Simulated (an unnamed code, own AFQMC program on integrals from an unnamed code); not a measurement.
# BNH2 (singlet): quantum Monte Carlo beside coupled cluster at distance B1–N2 = 1.234 Å, cc-pVDZ

Aim: compute BNH2 (singlet) with auxiliary-field quantum Monte Carlo on the same integrals as coupled cluster, and set the energies side by side.

The runs use the unnamed code, Gaussian basis, and an in-house AFQMC program on its integrals; all values are calculated; cc-pVDZ, frozen cores.

Plan: PBE (unrestricted); r2SCAN (unrestricted); PBE0 (unrestricted); B3LYP (unrestricted); wB97M-V (unrestricted); B2PLYP (unrestricted); CCSD(T) on RHF; CCSDT(Q) on RHF; Phaseless AFQMC, CISD trial on RHF; Phaseless AFQMC, CISD trial on RHF; Phaseless AFQMC, first-order trial on RHF; UHF; CCSD(T) on UHF; CCSDT(Q) on UHF; Phaseless AFQMC, first-order trial on UHF.

3 further runs of the same task are left out: 3 that didn't finish.

### 1 The geometry

The geometry derives from a PBE0/def2-TZVP stationary point (not a proven minimum). One bond is set to the value named and the two fragments are kept rigid.

4 atoms, charge 0, spin multiplicity 1.

Atoms are counted from 1 here; the program's logs count them from 0.

Bond lengths: B1–N2 1.234 Å, N2–H3 1.011 Å, N2–H4 1.011 Å. Angles: B1–N2–H3 122.7°, B1–N2–H4 122.7°, H3–N2–H4 114.6°.

### 2 PBE (unrestricted)

The input, in.yaml:

```yaml
crystal:
  periodic: [false, false, false]
  atoms:
    - {symbol: B, position_ang: [0.000000, 0.000000, 0.777888]}
    - {symbol: N, position_ang: [0.000000, 0.000000, -0.456112]}
    - {symbol: H, position_ang: [0.000000, 0.850874, -1.002606]}
    - {symbol: H, position_ang: [0.000000, -0.850874, -1.002606]}
basis:
  gaussian: {orbitals: cc-pVDZ}
magnetization: {spin_polarized: true, initial_magnetization: 0}
hamiltonian: {xc: {name: PBE}}
output: {orbitals: {seedname: orbitals}}
```

Started as:

```bash
> dft run in.yaml --threads 1 --pin off --events-out ev --progress --plain --max-ram 1382MiB
```

Standard output:

```text
Functional definition: PBE
  name "PBE"
  cite "Perdew, Burke & Ernzerhof, Phys. Rev. Lett. 77, 3865 (1996) doi:10.1103/PhysRevLett.77.3865"
  parent pbe
  parameter kappa = 0.804
  parameter beta = 0.06672455060314922
  exchange = pbe_x(kappa = kappa, mu = beta*pi^2/3)
  correlation = pbe_c(beta = beta)
468 factors; their error is unknown
mean field evaluation 1: about -2186.7659 eV, gradient 4.0e1 eV
mean field evaluation 2: about -2175.1353 eV, gradient 6.2e1 eV
mean field evaluation 4: about -2193.2169 eV, gradient 3.2e0 eV
mean field evaluation 8: about -2193.2825 eV, gradient 3.5e-2 eV
mean field evaluation 16: about -2192.4821 eV, gradient 3.8e0 eV
mean field -2193.26119200 eV, -80.6008621601 hartree, gradient 7.6e-6 eV, S^2 0.000000; 1 other end points of the search recorded, 0 dependent functions left out
reference -2193.26121700 eV, -80.6008630787 hartree; 7, 7 occupied and 31, 31 virtual orbitals, 468 factors
Total energy: -2193.26121700 eV, -80.6008630787 hartree
```

It took 0.87 s on 1 thread of Arm Neoverse V1, shared host.

From the report: ⟨S²⟩ of the determinant 0.000 (pure singlet: 0.00).

### 3 r2SCAN (unrestricted)

in.yaml: that of step 2 with these lines changed.

```diff
@@ -10,3 +10,2 @@
 magnetization: {spin_polarized: true, initial_magnetization: 0}
-hamiltonian: {xc: {name: PBE}}
-output: {orbitals: {seedname: orbitals}}
+hamiltonian: {xc: {name: r2SCAN}}
```

Same command.

Standard output:

```text
Functional definition: r2SCAN
  name "r2SCAN"
  cite "Furness, Kaplan, Ning, Perdew & Sun, J. Phys. Chem. Lett. 11, 8208 (2020) doi:10.1021/acs.jpclett.0c02405"
  cite "Furness, Kaplan, Ning, Perdew & Sun, J. Phys. Chem. Lett. 11, 9248 (2020) doi:10.1021/acs.jpclett.0c03077"
  parent r2scan
  parameter k0 = 0.174
  parameter k1 = 0.065
  parameter a1 = 4.9479
  exchange = r2scan_x(k0 = k0, k1 = k1, a1 = a1)
  correlation = r2scan_c
468 factors; their error is unknown
mean field evaluation 1: about -2189.5971 eV, gradient 3.7e1 eV
mean field evaluation 2: about -2183.4417 eV, gradient 5.1e1 eV
mean field evaluation 4: about -2194.9660 eV, gradient 1.7e0 eV
mean field evaluation 8: about -2194.9864 eV, gradient 2.1e-2 eV
mean field evaluation 16: about -2194.9632 eV, gradient 3.6e-1 eV
mean field evaluation 32: about -2194.9679 eV, gradient 9.2e-6 eV
mean field -2194.96790483 eV, -80.6635827000 hartree, gradient 9.2e-6 eV, S^2 0.078646; 4 other end points of the search recorded, 0 dependent functions left out
reference -2194.96791282 eV, -80.6635829936 hartree; 7, 7 occupied and 31, 31 virtual orbitals, 468 factors
Total energy: -2194.96791282 eV, -80.6635829936 hartree
```

It took 5.5 s on 1 thread of Arm Neoverse V1, shared host.

From the report: ⟨S²⟩ of the determinant 0.079 (pure singlet: 0.00).

### 4 PBE0 (unrestricted)

in.yaml: that of step 3 with these lines changed.

```diff
@@ -10,2 +10,3 @@
 magnetization: {spin_polarized: true, initial_magnetization: 0}
-hamiltonian: {xc: {name: r2SCAN}}
+hamiltonian: {xc: {name: PBE0}}
+output: {orbitals: {seedname: orbitals}}
```

Same command.

Standard output:

```text
Functional definition: PBE0
  name "PBE0"
  cite "Adamo & Barone, J. Chem. Phys. 110, 6158 (1999) doi:10.1063/1.478522"
  cite "Perdew, Burke & Ernzerhof, Phys. Rev. Lett. 77, 3865 (1996) doi:10.1103/PhysRevLett.77.3865"
  parent pbe
  parameter a = 0.25
  parameter kappa = 0.804
  parameter beta = 0.06672455060314922
  exchange = (1 - a)*pbe_x(kappa = kappa, mu = beta*pi^2/3) + a*exact_x
  correlation = pbe_c(beta = beta)
355 factors; integrals over basis functions are off by at most 1.3e-3 eV
mean field evaluation 1: about -2189.2801 eV, gradient 3.3e1 eV
mean field evaluation 2: about -2187.2402 eV, gradient 3.9e1 eV
mean field evaluation 4: about -2193.6079 eV, gradient 8.2e-1 eV
mean field evaluation 8: about -2193.6096 eV, gradient 1.1e-3 eV
mean field evaluation 16: about -2192.8570 eV, gradient 3.7e0 eV
mean field -2193.60955343 eV, -80.6136642066 hartree, gradient 2.9e-6 eV, S^2 0.000000; 1 other end points of the search recorded, 0 dependent functions left out
reference -2193.60957174 eV, -80.6136648794 hartree; 7, 7 occupied and 31, 31 virtual orbitals, 355 factors
Total energy: -2193.60957174 eV, -80.6136648794 hartree
```

Wall time 0.81 s (1 thread of Arm Neoverse V1, shared host).

From the report: ⟨S²⟩ of the determinant 0.000 (pure singlet: 0.00).

### 5 B3LYP (unrestricted)

in.yaml: that of step 4 with these lines changed.

```diff
@@ -10,3 +10,2 @@
 magnetization: {spin_polarized: true, initial_magnetization: 0}
-hamiltonian: {xc: {name: PBE0}}
-output: {orbitals: {seedname: orbitals}}
+hamiltonian: {xc: {name: B3LYP}}
```

Launched as before.

Standard output, cut to the lines that bear on the results:

```text
Functional definition: B3LYP
  name "B3LYP"
  cite "Stephens, Devlin, Chabalowski & Frisch, J. Phys. Chem. 98, 11623 (1994) doi:10.1021/j100096a001"
  cite "Becke, Phys. Rev. A 38, 3098 (1988) doi:10.1103/PhysRevA.38.3098"
  cite "Lee, Yang & Parr, Phys. Rev. B 37, 785 (1988) doi:10.1103/PhysRevB.37.785"
  cite "Vosko, Wilk & Nusair, Can. J. Phys. 58, 1200 (1980) doi:10.1139/p80-159"
[...]
355 factors; integrals over basis functions are off by at most 1.3e-3 eV
[...]
mean field -2196.57923147 eV, -80.7227978618 hartree, gradient 2.6e-5 eV, S^2 0.000000; 1 other end points of the search recorded, 0 dependent functions left out
reference -2196.57940514 eV, -80.7228042438 hartree; 7, 7 occupied and 31, 31 virtual orbitals, 355 factors
Total energy: -2196.57940514 eV, -80.7228042438 hartree
```

It took 0.81 s on 1 thread of Arm Neoverse V1, shared host.

From the report: ⟨S²⟩ of the determinant 0.000 (pure singlet: 0.00).

### 6 wB97M-V (unrestricted)

in.yaml: that of step 5 with these lines changed.

```diff
@@ -10,2 +10,3 @@
 magnetization: {spin_polarized: true, initial_magnetization: 0}
-hamiltonian: {xc: {name: B3LYP}}
+hamiltonian: {xc: {name: wB97M-V}}
+output: {orbitals: {seedname: orbitals}}
```

The command is unchanged.

Standard output, cut to the lines that bear on the results:

```text
Functional definition: wB97M-V
  name "wB97M-V"
  cite "Mardirossian & Head-Gordon, J. Chem. Phys. 144, 214110 (2016) doi:10.1063/1.4952647"
  cite "Becke, J. Chem. Phys. 107, 8554 (1997) doi:10.1063/1.475007"
  cite "Vydrov & Van Voorhis, J. Chem. Phys. 133, 244103 (2010) doi:10.1063/1.3521275"
  # Of w^i u^j: cxij and so on, Table III.
[...]
  gx(w, u) = 1 - cx + cx01*u + cx10*w
  gss(w, u) = css00 + css04*u^4 + css10*w + css20*w^2 + css43*w^4*u^3
  gos(w, u) = cos00 + cos10*w + (cos20 + cos21*u)*w^2 + (cos60 + cos61*u)*w^6
[...]
      + integral(e_c_pw_mod_opposite_spin*gos(b97_w_opposite, b97_u_opposite)) + vv10(b, c)
355 factors; integrals over basis functions are off by at most 1.3e-3 eV
116 factors; integrals over basis functions are off by at most 3.7e-6 eV
[...]
mean field -2195.58527095 eV, -80.6862704861 hartree, gradient 2.5e-5 eV, S^2 0.000000; 0 other end points of the search recorded, 0 dependent functions left out
reference -2195.58529906 eV, -80.6862715194 hartree; 7, 7 occupied and 31, 31 virtual orbitals, 355 factors
Total energy: -2195.58529906 eV, -80.6862715194 hartree
```

Run time: 2.3 s. Hardware: 1 thread of Arm Neoverse V1, shared host.

From the report: ⟨S²⟩ of the determinant 0.000 (pure singlet: 0.00).

### 7 B2PLYP (unrestricted)

in.yaml: that of step 6 with these lines changed.

```diff
@@ -10,3 +10,3 @@
 magnetization: {spin_polarized: true, initial_magnetization: 0}
-hamiltonian: {xc: {name: wB97M-V}}
-output: {orbitals: {seedname: orbitals}}
+hamiltonian: {xc: {name: B2PLYP}}
+correlation: {electrons: outside_noble_gas}
```

Same command.

Standard output, cut to the lines that bear on the results:

```text
Functional definition: B2PLYP
  name "B2PLYP"
  cite "Grimme, J. Chem. Phys. 124, 034108 (2006) doi:10.1063/1.2148954"
  cite "Becke, Phys. Rev. A 38, 3098 (1988) doi:10.1103/PhysRevA.38.3098"
  cite "Lee, Yang & Parr, Phys. Rev. B 37, 785 (1988) doi:10.1103/PhysRevB.37.785"
[...]
355 factors; integrals over basis functions are off by at most 1.3e-3 eV
[...]
mean field -2192.03768227 eV, -80.5558990068 hartree, gradient 1.2e-6 eV, S^2 0.000000; 2 other end points of the search recorded, 0 dependent functions left out
2 core orbitals not correlated: weight in the atoms' cores, before any rotation towards them, 1.000 or more for the frozen orbitals, at most 0.000 for the correlated occupied ones
reference -2192.03779048 eV, -80.5559029834 hartree; 5, 5 occupied and 31, 31 virtual orbitals, 355 factors
second order -7.64236775 eV of doubles, -0.00000000 eV of singles
Total energy: -2194.10122977 eV, -80.6317329787 hartree
```

Run time: 1.4 s. Hardware: 1 thread of Arm Neoverse V1, shared host.

From the report: ⟨S²⟩ of the determinant 0.000 (pure singlet: 0.00).

### 8 CCSD(T) on RHF

in.yaml: that of step 7 with these lines changed.

```diff
@@ -9,4 +9,3 @@
   gaussian: {orbitals: cc-pVDZ}
-magnetization: {spin_polarized: true, initial_magnetization: 0}
-hamiltonian: {xc: {name: B2PLYP}}
-correlation: {electrons: outside_noble_gas}
+magnetization: {spin_polarized: false}
+correlation: {method: ccsd_t, electrons: outside_noble_gas, hamiltonian_folder: ham}
```

The command is unchanged.

Standard output, cut to the lines that bear on the results:

```text
Functional definition: HF
  name "HF"
  cite "Fock, Z. Phys. 61, 126 (1930) doi:10.1007/BF01340294"
  parent pbe
[...]
355 factors; integrals over basis functions are off by at most 1.3e-3 eV
[...]
mean field -2183.11753571 eV, -80.2280896670 hartree, gradient 5.2e-7 eV, S^2 0.000000; 0 other end points of the search recorded, 0 dependent functions left out; unrestricted orbitals would lower it
2 core orbitals not correlated: weight in the atoms' cores, before any rotation towards them, 1.000 or more for the frozen orbitals, at most 0.000 for the correlated occupied ones
reference -2183.11753571 eV, -80.2280896670 hartree; 5, 5 occupied and 31, 31 virtual orbitals, 355 factors
second order -6.23141080 eV of doubles, -0.00000000 eV of singles
cycle   1  -6.66389628 eV  change   -4.3e-1 eV  update   6.6e-2
[...]
cycle   9  -6.94647596 eV  change    9.6e-7 eV  update   7.3e-6
perturbative correction -0.18974896 eV, -0.0069731458 hartree
Total energy: -2190.25376063 eV, -80.4903410957 hartree
```

Run time: 0.33 s. Hardware: 1 thread of Arm Neoverse V1, shared host.

From the report: correlation -7.1362 eV; T1 0.013; largest double amplitude 0.13.

This run also writes the integrals to the folder ham.

### 9 CCSDT(Q) on RHF

in.yaml: that of step 8 with these lines changed.

```diff
@@ -10,2 +10,2 @@
 magnetization: {spin_polarized: false}
-correlation: {method: ccsd_t, electrons: outside_noble_gas, hamiltonian_folder: ham}
+correlation: {method: ccsdt_q, electrons: outside_noble_gas}
```

Same command.

Standard output, cut to the lines that bear on the results:

```text
Functional definition: HF
  name "HF"
  cite "Fock, Z. Phys. 61, 126 (1930) doi:10.1007/BF01340294"
  parent pbe
[...]
712 factors; integrals over basis functions are off by at most 2.4e-7 eV
[...]
mean field -2183.11755297 eV, -80.2280903015 hartree, gradient 5.2e-7 eV, S^2 0.000000; 0 other end points of the search recorded, 0 dependent functions left out; unrestricted orbitals would lower it
2 core orbitals not correlated: weight in the atoms' cores, before any rotation towards them, 1.000 or more for the frozen orbitals, at most 0.000 for the correlated occupied ones
reference -2183.11755297 eV, -80.2280903015 hartree; 5, 5 occupied and 31, 31 virtual orbitals, 712 factors
second order -6.23142488 eV of doubles, -0.00000000 eV of singles
cycle   1  -6.66388521 eV  change   -4.3e-1 eV  update   7.4e-2
[...]
cycle  15  -7.15261980 eV  change   -2.0e-7 eV  update   1.6e-7
perturbative correction -0.01473910 eV, -0.0005416519 hartree
Total energy: -2190.28491187 eV, -80.4914858828 hartree
```

Run time: 3.3 s. Hardware: 1 thread of Arm Neoverse V1, shared host.

From the report: correlation -7.1674 eV; T1 0.013; largest double amplitude 0.14.

### 10 Phaseless AFQMC, CISD trial on RHF

It reads the integrals that the CCSD(T) run on this determinant wrote.

Started as:

```bash
> afqmc ham --method phaseless --trial cisd --walkers 70 --populations 1 --least-time 40 --time-step 0.005 --steps-per-block 50 --equilibration-blocks 28 --max-blocks 300 --target-error 0.00038 --factor-cut 1e-05 --seed 2043 --release-times 0.24,0.51,0.99,1.62,2.4 --release-step 0.03 --release-every 4 --taylor-order 6
```

Standard output:

```text
orbitals 36  electrons 5 5  factors 286 of 355
reference energy -80.22808967 Eh
CCSD correlation -0.25527817 Eh in 9 cycles, weight of the determinant in the CISD state 0.8889
energy of the start -80.483368 Eh
 block  time / (1/Eh)  mean weight  energy / Eh
     1     0.250  1.0013  -80.480494
     2     0.500  1.0010  -80.483968
     3     0.750  1.0008  -80.485887
     4     1.000  0.9991  -80.487304
     5     1.250  1.0014  -80.485679
     6     1.500  0.9995  -80.491759
     7     1.750  1.0012  -80.487181
     8     2.000  1.0008  -80.488211
     9     2.250  0.9997  -80.490464
    10     2.500  0.9999  -80.488376
    17     4.250  0.9984  -80.488751
    25     6.250  1.0013  -80.490916
    33     8.250  0.9974  -80.490286
    41    10.250  1.0008  -80.491707
    49    12.250  0.9991  -80.485975
    57    14.250  0.9992  -80.487673
    65    16.250  0.9999  -80.488516
    73    18.250  0.9993  -80.495231
    81    20.250  1.0026  -80.485440
    89    22.250  1.0007  -80.491565
    97    24.250  0.9983  -80.502428
   105    26.250  0.9999  -80.492703
   113    28.250  1.0012  -80.491655
   121    30.250  0.9997  -80.491166
   129    32.250  1.0013  -80.489507
   137    34.250  1.0006  -80.484852
   145    36.250  0.9983  -80.489728
   153    38.250  1.0012  -80.488034
   161    40.250  1.0008  -80.496307
   169    42.250  0.9968  -80.513941
   177    44.250  1.0002  -80.494338
   185    46.250  0.9999  -80.488506
   193    48.250  1.0016  -80.490227
   201    50.250  0.9987  -80.501196
   209    52.250  1.0009  -80.486442
   217    54.250  1.0014  -80.491471
   225    56.250  0.9995  -80.489702
   233    58.250  1.0023  -80.498809
   241    60.250  1.0011  -80.498784
   249    62.250  0.9997  -80.489162
   257    64.250  1.0012  -80.485883
   265    66.250  1.0000  -80.484027
   273    68.250  0.9998  -80.488591
   281    70.250  1.0000  -80.487901
   289    72.250  1.0029  -80.488523
   297    74.250  1.0030  -80.495915
   305    76.250  1.0014  -80.490630
   313    78.250  1.0004  -80.490132
   321    80.250  1.0000  -80.491262
blocks merged  error / Eh  count
     1  0.000255  300
     2  0.000285  150
     4  0.000327  75
     8  0.000385  37
    16  0.000385  18
    32  0.000393  9
released: time / (1/Eh)  energy / Eh  error  mean overlap
  0.24  -80.491747  0.000367  0.9853
  0.51  -80.491489  0.000326  0.9919
  0.99  -80.491319  0.000300  0.9925
  1.62  -80.491731  0.000479  0.9961
  2.40  -80.491405  0.000537  0.9862
energy -80.490782 +/- 0.000385 Eh
```

Energy -2190.2657 ± 0.0105 eV. Caveats: constraint bias not in the error.

### 11 Phaseless AFQMC, CISD trial on RHF (settings varied)

It reads the integrals that the CCSD(T) run on this determinant wrote.

Started as:

```bash
> afqmc ham --method phaseless --trial cisd --walkers 80 --populations 1 --least-time 40 --time-step 0.01 --steps-per-block 5 --equilibration-blocks 60 --max-blocks 1200 --target-error 0.00076 --factor-cut 1e-05 --seed 35 --taylor-order 4
```

Standard output:

```text
orbitals 36  electrons 5 5  factors 286 of 355
reference energy -80.22808967 Eh
CCSD correlation -0.25527817 Eh in 9 cycles, weight of the determinant in the CISD state 0.8889
energy of the start -80.483368 Eh
 block  time / (1/Eh)  mean weight  energy / Eh
     1     0.050  0.9999  -80.481453
     2     0.100  0.9997  -80.480613
     3     0.150  0.9976  -80.480357
     4     0.200  1.0007  -80.480603
     5     0.250  1.0024  -80.481294
     6     0.300  0.9956  -80.482258
     7     0.350  1.0023  -80.483344
     8     0.400  1.0008  -80.483542
     9     0.450  1.0046  -80.484215
    10     0.500  0.9992  -80.483694
    22     1.100  1.0024  -80.486784
    43     2.150  1.0030  -80.493358
    64     3.200  1.0013  -80.489323
    85     4.250  1.0014  -80.488195
   106     5.300  1.0014  -80.491343
   127     6.350  0.9988  -80.487916
   148     7.400  1.0018  -80.492931
   169     8.450  1.0023  -80.488544
   190     9.500  0.9998  -80.524775
   211    10.550  0.9975  -80.488463
   232    11.600  0.9946  -80.486931
   253    12.650  0.9984  -80.488145
   274    13.700  1.0010  -80.488062
   295    14.750  1.0006  -80.501659
   316    15.800  0.9969  -80.506705
   337    16.850  0.9942  -80.489488
   358    17.900  1.0000  -80.489074
   379    18.950  0.9994  -80.497672
   400    20.000  0.9978  -80.491312
   421    21.050  0.9975  -80.500620
   442    22.100  1.0006  -80.493887
   463    23.150  0.9968  -80.493583
   484    24.200  0.9977  -80.492467
   505    25.250  0.9988  -80.491742
   526    26.300  0.9996  -80.490244
   547    27.350  1.0003  -80.493070
   568    28.400  1.0055  -80.490105
   589    29.450  0.9979  -80.486412
   610    30.500  1.0015  -80.488072
   631    31.550  1.0007  -80.491258
   652    32.600  0.9986  -80.487018
   673    33.650  1.0000  -80.488226
   694    34.700  0.9989  -80.488261
   715    35.750  1.0008  -80.487272
   736    36.800  0.9978  -80.486473
   757    37.850  1.0048  -80.491954
   778    38.900  1.0017  -80.487842
   799    39.950  1.0020  -80.492984
   820    41.000  0.9939  -80.487075
   841    42.050  1.0010  -80.492540
blocks merged  error / Eh  count
     1  0.000211  800
     2  0.000281  400
     4  0.000366  200
     8  0.000427  100
    16  0.000462  50
    32  0.000493  25
    64  0.000555  12
energy -80.491439 +/- 0.000493 Eh
```

Energy -2190.2836 ± 0.0134 eV. Caveats: constraint bias not in the error.

### 12 Phaseless AFQMC, first-order trial on RHF (settings varied)

It reads the integrals that the CCSD(T) run on this determinant wrote.

Started as:

```bash
> afqmc ham --method phaseless --trial mp1 --walkers 10 --populations 1 --least-time 40 --time-step 0.04 --steps-per-block 10 --equilibration-blocks 25 --max-blocks 150 --target-error 0.00076 --factor-cut 0.001 --seed 1630 --release-times 0.3,0.6,0.9,1.2 --release-step 0.1 --release-every 2 --taylor-order 6
```

Standard output:

```text
orbitals 36  electrons 5 5  factors 194 of 355
reference energy -80.22808967 Eh
CCSD correlation -0.25526441 Eh in 9 cycles, weight of the determinant in the CISD state 0.8889
energy of the start -80.457074 Eh
 block  time / (1/Eh)  mean weight  energy / Eh
     1     0.400  1.0253  -80.464708
     2     0.800  0.9765  -80.484100
     3     1.200  0.9856  -80.487912
     4     1.600  1.0010  -80.482748
     5     2.000  1.0084  -80.481400
     6     2.400  0.9813  -80.480969
     7     2.800  0.9416  -80.477161
     8     3.200  0.9727  -80.477882
     9     3.600  1.0754  -80.484778
    10     4.000  0.9675  -80.481193
    13     5.200  1.0316  -80.480602
    17     6.800  0.9791  -80.501243
    21     8.400  1.0578  -80.489859
    25    10.000  1.0166  -80.506746
    29    11.600  0.9691  -80.479226
    33    13.200  1.0146  -80.484364
    37    14.800  0.9826  -80.501315
    41    16.400  1.0121  -80.509167
    45    18.000  0.9762  -80.507145
    49    19.600  0.9868  -80.494325
    53    21.200  0.9488  -80.491064
    57    22.800  0.9885  -80.480672
    61    24.400  0.9976  -80.478749
    65    26.000  0.9867  -80.524359
    69    27.600  0.9946  -80.488054
    73    29.200  0.9806  -80.491630
    77    30.800  1.0195  -80.489388
    81    32.400  0.9963  -80.481018
    85    34.000  1.0394  -80.479936
    89    35.600  0.9744  -80.473179
    93    37.200  1.0357  -80.490788
    97    38.800  0.9975  -80.499400
   101    40.400  0.9775  -80.580790
   105    42.000  1.0283  -80.500950
   109    43.600  0.9827  -80.485602
   113    45.200  1.0004  -80.484011
   117    46.800  0.9912  -80.609980
   121    48.400  1.0016  -80.511967
   125    50.000  0.9514  -80.506223
   129    51.600  1.0325  -80.488457
   133    53.200  1.0129  -80.491736
   137    54.800  0.9730  -80.497165
   141    56.400  0.9823  -80.491915
   145    58.000  1.0095  -80.473195
   149    59.600  1.0256  -80.491040
   153    61.200  0.9873  -80.480516
   157    62.800  0.9963  -80.485849
   161    64.400  1.0086  -80.474721
   165    66.000  1.0183  -80.536322
   169    67.600  1.0803  -80.493219
   173    69.200  0.9560  -80.501097
blocks merged  error / Eh  count
     1  0.001673  150
     2  0.001962  75
     4  0.002492  37
     8  0.002906  18
    16  0.003577  9
released: time / (1/Eh)  energy / Eh  error  mean overlap
  0.30  -80.496174  0.002452  1.0073
  0.60  -80.495917  0.002536  0.9940
  0.90  -80.494468  0.002340  0.9989
  1.20  -80.491343  0.001964  1.0426
energy -80.496807 +/- 0.002906 Eh
```

Energy -2190.4297 ± 0.0791 eV. The run doesn't count as converged. Caveats: constraint bias not in the error; error above the target. The error still grows with block length (0.0678 to 0.0973 eV), so the bar may be too small.

(Continued in part 2 of 2.)
